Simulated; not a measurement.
We consider rock-salt BaO, described by r²SCANh (plane waves, PAW).

Settings: plane-wave cutoff 600 eV, 8×8×8 k mesh, scalar-relativistic PAW data made under PBE.

Computed at the level's own relaxed cell.

Elastic tensor (GPa, Voigt notation, ions relaxed):

```
  133.4    49.2    49.2     0.0     0.0     0.0
   49.2   133.4    49.2     0.0     0.0     0.0
   49.2    49.2   133.4     0.0     0.0     0.0
    0.0     0.0     0.0    35.2     0.0     0.0
    0.0     0.0     0.0     0.0    35.2     0.0
    0.0     0.0     0.0     0.0     0.0    35.2
```

Worked from these constants: the tetragonal shear constant is C′ = (C11 − C12)/2 = 42.1 GPa against C44 = 35.2 GPa, so the C44 shear is the softer. The Zener ratio C44/C′ is 0.84 (1 for an isotropic solid), and the Cauchy pressure C12 − C44 is 14.0 GPa. With C11 + 2C12 = 231.8 GPa all three Born conditions hold; they don't test modes at the zone boundary.

Measured, for comparison: elastic constant C11 126 GPa, elastic constant C12 50.0 GPa, elastic constant C44 33.7 GPa (temperature not stated, not corrected to a static lattice; as tabulated in Oses et al. (2018), arXiv:1811.08464). Computed (rounded) less measured: elastic constant C11 +6 %, elastic constant C12 -2 %, elastic constant C44 +4 %. A static lattice is as a rule a little smaller and stiffer than an uncorrected measurement, which can account for part of this.

The computed numbers hold no vibrational or temperature effects.
